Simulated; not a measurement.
GePt, first-principles data

GePt:
Space group Pnma (No. 62); a = 5.837 Å, b = 3.752 Å, c = 6.164 Å, α = 90.00°, β = 90.00°, γ = 90.00°

```tsv
atom	site	symmetry	x	y	z
Ge	4c	.m.	0.1865	0.2500	0.4117
Pt	4c	.m.	0.0016	0.7500	0.1925
```

Space group Pnma (No. 62); conventional cell a = 5.8366 Å, b = 3.7522 Å, c = 6.1641 Å, α = 90.00°, β = 90.00°, γ = 90.00°.

Method: PBE (plane waves, PAW). Geometry: relaxed at this level of theory. Other levels are named where they apply.

### Cell and energy

| Quantity | Result |
|---|---|
| Volume per atom | 16.87 Å³ |
| Density | 13.17 g/cm³ |
| Formation energy from the elements (no fitted shifts) | -0.47 eV/atom |

### Electronic structure

| Item | Result |
|---|---|
| Electronic character | metallic (no gap) |
| Density of states at the Fermi level | 0.26 states/eV per atom (mean over ±0.08 eV) |

Measured values beside these (the calculation is for a static lattice, so differences also hold thermal and zero-point effects unless the basis says static lattice):

| quantity | measured | PBE | basis and source |
|---|---|---|---|
| ΔH_f (eV/atom) | -0.47 | -0.47 | room temperature; 298 K; as given in Amanda Wang, Ryan Kingsbury, Matthew McDermott et al., Scientific Reports (2021), doi:10.1038/s41598-021-94550-5 |

The PBE relaxation kept the symmetry of its start. The run is not spin-polarised. The references are the lowest solids computed at this level, not always the standard phases. Spin–orbit coupling is left out wherever it is not named.

Potentials: the earlier of the program's two PAW sets.
